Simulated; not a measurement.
# CN (quartet): correlated methods under varied settings at distance N1–C2 = 1.648 Å

What do other methods and options give for CN (quartet) at this geometry, and how long do they take?

Program: an electronic-structure code, Gaussian basis. Level of theory: the settings change from run to run. These are calculated values, not measurements.

18 further runs of the same task are left out: 1 for a mislabelled method, 15 that didn't finish, 2 set aside as unsound or not needed.

## (1) The geometry

The geometry derives from a PBE0/def2-TZVP stationary point (not a proven minimum). One bond is set to the value named and the two fragments are kept rigid.

2 atoms, charge 0, spin multiplicity 4.

Atoms are counted from 1 here; the program's logs count them from 0.

Bond lengths: N1–C2 1.648 Å.

## (2) MP2 on UHF/cc-pVDZ

Contents of in.yaml:

```yaml
crystal:
  periodic: [false, false, false]
  atoms:
    - {symbol: N, position_ang: [0.000000, 0.000000, 0.000000]}
    - {symbol: C, position_ang: [0.000000, 0.000000, 1.648000]}
basis:
  gaussian: {orbitals: cc-pVDZ}
magnetization: {spin_polarized: true, initial_magnetization: 3}
correlation: {method: mp2, electrons: valence}
```

The run is started by

```
$ dft run in.yaml --threads 1 --pin off --events-out ev --progress --plain --max-ram 2393MiB
```

What it wrote:

```text
Functional definition: HF
  name "HF"
  cite "Fock, Z. Phys. 61, 126 (1930) doi:10.1007/BF01340294"
  parent pbe
  exchange = exact_x
  correlation = 0
273 factors; integrals over basis functions are off by at most 1.3e-3 eV
mean field evaluation 1: about -2504.4591 eV, gradient 9.9e0 eV
mean field evaluation 2: about -2504.4604 eV, gradient 9.9e0 eV
mean field evaluation 4: about -2505.2725 eV, gradient 1.2e0 eV
mean field evaluation 8: about -2505.3120 eV, gradient 4.7e-3 eV
mean field evaluation 16: about -2505.3335 eV, gradient 4.4e-4 eV
mean field evaluation 32: about -2504.5149 eV, gradient 1.7e-3 eV
mean field evaluation 64: about -2504.5936 eV, gradient 4.4e-2 eV
mean field evaluation 96: about -2504.5136 eV, gradient 2.7e-1 eV
mean field evaluation 128: about -2504.5936 eV, gradient 3.2e-2 eV
mean field -2505.33350352 eV, -92.0693080782 hartree, gradient 1.8e-6 eV, S^2 3.939613; 14 other end points of the search recorded, 0 dependent functions left out
2 core orbitals not correlated: weight in the atoms' cores, before any rotation towards them, 1.000 or more for the frozen orbitals, at most 0.000 for the correlated occupied ones
reference -2505.33350352 eV, -92.0693080782 hartree; 6, 3 occupied and 20, 23 virtual orbitals, 273 factors
second order -4.45141498 eV of doubles, -0.00000000 eV of singles
Total energy: -2509.78491850 eV, -92.2328945616 hartree
```

It took 0.51 s on 1 thread of Intel Xeon Platinum 8375C at 2.90GHz, shared host.

From the report: ⟨S²⟩ of the determinant 3.940 (pure quartet: 3.75).

## (3) CASSCF(5,6)/cc-pVDZ

Contents of in.yaml:

```yaml
crystal:
  periodic: [false, false, false]
  atoms:
    - {symbol: N, position_ang: [0.000000, 0.000000, 0.000000]}
    - {symbol: C, position_ang: [0.000000, 0.000000, 1.648000]}
basis:
  gaussian: {orbitals: cc-pVDZ}
magnetization: {spin_polarized: false, initial_magnetization: 3}
correlation: {active_space: {window: {electrons: 5, orbitals: 6}, states: [{multiplicity: 4, weights: [1, 0.5, 1, 0.5]}, {multiplicity: 6, weights: [1]}]}}
accuracy: high
```

The command is unchanged.

What it wrote (excerpt; [...] marks lines left out):

```text
Functional definition: HF
  name "HF"
  cite "Fock, Z. Phys. 61, 126 (1930) doi:10.1007/BF01340294"
  parent pbe
[...]
534 factors; integrals over basis functions are off by at most 3.0e-9 eV
[...]
mean field -2505.01400714 eV, -92.0575668031 hartree, gradient 2.6e-8 eV, S^2 3.750000; 12 other end points of the search recorded, 0 dependent functions left out
reference -2505.01400714 eV, -92.0575668031 hartree; 8, 5 occupied and 20, 23 virtual orbitals, 534 factors
state -2505.86432979 eV, -92.0888155838 hartree
state -2505.84736077 eV, -92.0881919838 hartree
state -2505.65854034 eV, -92.0812529610 hartree
state -2504.34632736 eV, -92.0330300236 hartree
state -2504.27962683 eV, -92.0305788242 hartree
Total energy: -2505.22483525 eV, -92.0653145932 hartree
```

It took 1.4 s on 1 thread of Intel Xeon Platinum 8375C at 2.90GHz, shared host.

From the report: 90 determinants; active occupations (of the averaged states) 1.34, 1.14, 1.14, 0.74, 0.62, 0.03.

## (4) CCSD(T) on UHF/aug-cc-pVDZ

Contents of in.yaml:

```yaml
crystal:
  periodic: [false, false, false]
  atoms:
    - {symbol: N, position_ang: [0.000000, 0.000000, 0.000000]}
    - {symbol: C, position_ang: [0.000000, 0.000000, 1.648000]}
basis:
  gaussian: {orbitals: aug-cc-pVDZ}
magnetization: {spin_polarized: true, initial_magnetization: 3}
correlation: {method: ccsd_t, electrons: all}
accuracy: high
output: {forces: true}
```

Same command.

What it wrote (excerpt; [...] marks lines left out):

```text
Functional definition: HF
  name "HF"
  cite "Fock, Z. Phys. 61, 126 (1930) doi:10.1007/BF01340294"
  parent pbe
[...]
824 factors; integrals over basis functions are off by at most 3.1e-9 eV
[...]
mean field -2505.52864083 eV, -92.0764792422 hartree, gradient 3.8e-8 eV, S^2 3.919979; 19 other end points of the search recorded, 0 dependent functions left out
determinant -2505.52864083 eV, -92.0764792422 hartree, with singles and doubles -2511.45574641 eV, -92.2942963546 hartree
determinant -2504.74031195 eV, -92.0475086901 hartree, with singles and doubles -2510.92844226 eV, -92.2749182847 hartree
determinant -2504.65002085 eV, -92.0441905535 hartree, with singles and doubles -2510.84885441 eV, -92.2719934852 hartree
determinant -2504.15603009 eV, -92.0260367278 hartree, with singles and doubles -2511.06459808 eV, -92.2799219186 hartree
[...]
determinant -2504.02516595 eV, -92.0212275596 hartree, with singles and doubles -2511.05222240 eV, -92.2794671210 hartree
determinant -2505.51347678 eV, -92.0759219736 hartree, with singles and doubles -2511.49256246 eV, -92.2956493195 hartree
determinant -2505.51347678 eV, -92.0759219736 hartree, with singles and doubles -2511.50618303 eV, -92.2961498662 hartree
reference -2505.51347678 eV, -92.0759219736 hartree; 8, 5 occupied and 38, 41 virtual orbitals, 824 factors
second order -4.86077960 eV of doubles, -0.00000000 eV of singles
cycle   1  -5.99270625 eV  change   -6.6e-9 eV  update   4.2e-6
[...]
cycle  20  -5.99270707 eV  change  -9.3e-10 eV  update   1.6e-9
perturbative correction -0.20126694 eV, -0.0073964238 hartree
[...]
Total energy: -2511.70745079 eV, -92.3035463201 hartree
Atom 0 at     0.000000     0.000000     0.000000 Å, force     0.000000    -0.000000     1.701731 eV/Å
Atom 1 at     0.000000     0.000000     1.648000 Å, force    -0.000000     0.000000    -1.701731 eV/Å
Dipole moment:    -0.000000     0.000000    -0.011107 e Å
```

Run time: 32 s. Hardware: 1 thread of Intel Xeon Platinum 8375C at 2.90GHz, shared host; peak memory 0.29 GiB.

From the report: ⟨S²⟩ of the determinant 3.792 (pure quartet: 3.75); correlation -6.1940 eV; T1 0.024; largest double amplitude 0.06.

## (5) CCSDT(Q)/B on ROHF/cc-pVDZ

Contents of in.yaml:

```yaml
crystal:
  periodic: [false, false, false]
  atoms:
    - {symbol: N, position_ang: [0.000000, 0.000000, 0.000000]}
    - {symbol: C, position_ang: [0.000000, 0.000000, 1.648000]}
basis:
  gaussian: {orbitals: cc-pVDZ}
magnetization: {spin_polarized: false, initial_magnetization: 3}
correlation: {method: ccsdt_q_b, electrons: outside_noble_gas}
output: {forces: true}
```

The command is unchanged.

What it wrote (excerpt; [...] marks lines left out):

```text
Functional definition: HF
  name "HF"
  cite "Fock, Z. Phys. 61, 126 (1930) doi:10.1007/BF01340294"
  parent pbe
[...]
490 factors; integrals over basis functions are off by at most 1.0e-7 eV
[...]
mean field -2505.01400711 eV, -92.0575668018 hartree, gradient 3.8e-6 eV, S^2 3.750000; 13 other end points of the search recorded, 0 dependent functions left out
[...]
determinant -2505.01400711 eV, -92.0575668018 hartree, with singles and doubles -2510.97147798 eV, -92.2764998181 hartree
determinant -2503.55690277 eV, -92.0040192051 hartree, with singles and doubles -2510.50005222 eV, -92.2591752411 hartree
determinant -2502.91191170 eV, -91.9803162205 hartree, with singles and doubles -2509.62201109 eV, -92.2269078246 hartree
determinant -2496.96846627 eV, -91.7618986296 hartree, with singles and doubles -2504.98588236 eV, -92.0565332363 hartree
determinant -2505.01400711 eV, -92.0575668018 hartree, with singles and doubles -2510.97205536 eV, -92.2765210365 hartree
determinant -2503.55690277 eV, -92.0040192051 hartree, with singles and doubles -2510.54330061 eV, -92.2607645899 hartree
2 core orbitals not correlated: weight in the atoms' cores, before any rotation towards them, 1.000 or more for the frozen orbitals, at most 0.000 for the correlated occupied ones
reference -2505.01400711 eV, -92.0575668018 hartree; 6, 3 occupied and 20, 23 virtual orbitals, 490 factors
second order -4.71323991 eV of doubles, -0.16946164 eV of singles
cycle   1  -5.58207841 eV  change   -7.0e-1 eV  update   7.9e-2
[...]
cycle  20  -6.16581602 eV  change   -4.7e-7 eV  update   6.8e-7
perturbative correction -0.01182526 eV, -0.0004345704 hartree
[...]
Total energy: -2511.19164839 eV, -92.2845909314 hartree
Atom 0 at     0.000000     0.000000     0.000000 Å, force     0.000000     0.000000     1.575209 eV/Å
Atom 1 at     0.000000     0.000000     1.648000 Å, force    -0.000000    -0.000000    -1.575209 eV/Å
Dipole moment:     0.000000    -0.000000    -0.016766 e Å
```

It took 39 s on 1 thread of Intel Xeon Platinum 8375C at 2.90GHz, shared host; peak memory 0.4 GiB.

From the report: correlation -6.1776 eV; T1 0.031; largest double amplitude 0.09.

## (6) CCSDT(Q) on UHF/cc-pVDZ

Contents of in.yaml:

```yaml
crystal:
  periodic: [false, false, false]
  atoms:
    - {symbol: N, position_ang: [0.000000, 0.000000, 0.000000]}
    - {symbol: C, position_ang: [0.000000, 0.000000, 1.648000]}
basis:
  gaussian: {orbitals: cc-pVDZ}
magnetization: {spin_polarized: true, initial_magnetization: 3}
correlation: {method: ccsdt_q, electrons: outside_noble_gas}
accuracy: high
scf: {lower_state_search: light}
output: {forces: true}
```

Launched as before.

What it wrote (excerpt; [...] marks lines left out):

```text
Functional definition: HF
  name "HF"
  cite "Fock, Z. Phys. 61, 126 (1930) doi:10.1007/BF01340294"
  parent pbe
[...]
534 factors; integrals over basis functions are off by at most 3.0e-9 eV
[...]
mean field -2505.33353134 eV, -92.0693091005 hartree, gradient 1.2e-8 eV, S^2 3.939617; 17 other end points of the search recorded, 0 dependent functions left out
determinant -2505.33353134 eV, -92.0693091005 hartree, with singles and doubles -2510.93983409 eV, -92.2753369265 hartree
determinant -2504.59369271 eV, -92.0421205327 hartree, with singles and doubles -2510.46833464 eV, -92.2580096414 hartree
determinant -2504.51514412 eV, -92.0392339251 hartree, with singles and doubles -2510.41334249 eV, -92.2559887171 hartree
determinant -2503.98544496 eV, -92.0197678401 hartree, with singles and doubles -2510.57946187 eV, -92.2620934919 hartree
[...]
determinant -2505.31207460 eV, -92.0685205802 hartree, with singles and doubles -2510.97742560 eV, -92.2767183893 hartree
2 core orbitals not correlated: weight in the atoms' cores, before any rotation towards them, 1.000 or more for the frozen orbitals, at most 0.000 for the correlated occupied ones
reference -2505.31207460 eV, -92.0685205802 hartree; 6, 3 occupied and 20, 23 virtual orbitals, 534 factors
second order -4.55508201 eV of doubles, -0.00000000 eV of singles
cycle   1  -5.24218760 eV  change   -6.9e-1 eV  update   8.1e-2
[...]
cycle  33  -5.86962084 eV  change  -1.2e-10 eV  update  7.4e-10
perturbative correction -0.01263003 eV, -0.0004641452 hartree
[...]
Total energy: -2511.19432548 eV, -92.2846893127 hartree
Atom 0 at     0.000000     0.000000     0.000000 Å, force     0.000000    -0.000000     1.570034 eV/Å
Atom 1 at     0.000000     0.000000     1.648000 Å, force    -0.000000     0.000000    -1.570034 eV/Å
Dipole moment:    -0.000000     0.000000    -0.016998 e Å
```

It took 54 s on 1 thread of Intel Xeon Platinum 8375C at 2.90GHz, shared host; peak memory 0.57 GiB.

From the report: ⟨S²⟩ of the determinant 3.789 (pure quartet: 3.75); correlation -5.8823 eV; T1 0.030; largest double amplitude 0.09.

## (7) The runs in one table

Where basis and cores are those of an earlier UCCSDT(Q)/cc-pVDZ run (-2511.1943 eV), and the state is the same kind, the miss against it is given.

| level | correlated | functions | energy (eV) | from UCCSDT(Q) (meV) | time |
| --- | --- | --- | --- | --- | --- |
| MP2 on UHF/cc-pVDZ | valence | 28 | -2509.7849 | 1409.4 | 0.51 s |
| CASSCF(5,6)/cc-pVDZ (mean of several states) |  | 28 | -2505.2248 |  | 1.4 s |
| CCSD(T) on UHF/aug-cc-pVDZ | all | 46 | -2511.7075 |  | 32 s |
| CCSDT(Q)/B on ROHF/cc-pVDZ | outside noble gas | 28 | -2511.1916 | 2.7 | 39 s |
| CCSDT(Q) on UHF/cc-pVDZ | outside noble gas | 28 | -2511.1943 | 0.0 | 54 s |

## (8) What came out

| quantity | value |
| --- | --- |
| runs | 5 |
| quickest | MP2 on UHF/cc-pVDZ, 0.51 s |
| slowest | CCSDT(Q) on UHF/cc-pVDZ, 54 s |

What this shows: Total energies in different bases, with other cores or another treatment of relativity can't be set against each other. CCSDT(Q) on UHF/cc-pVDZ took 106 times as long as MP2 on UHF/cc-pVDZ; the jobs differ in more than the method. Among the correlated runs with a miss given, it spans +0 to +1409 meV.
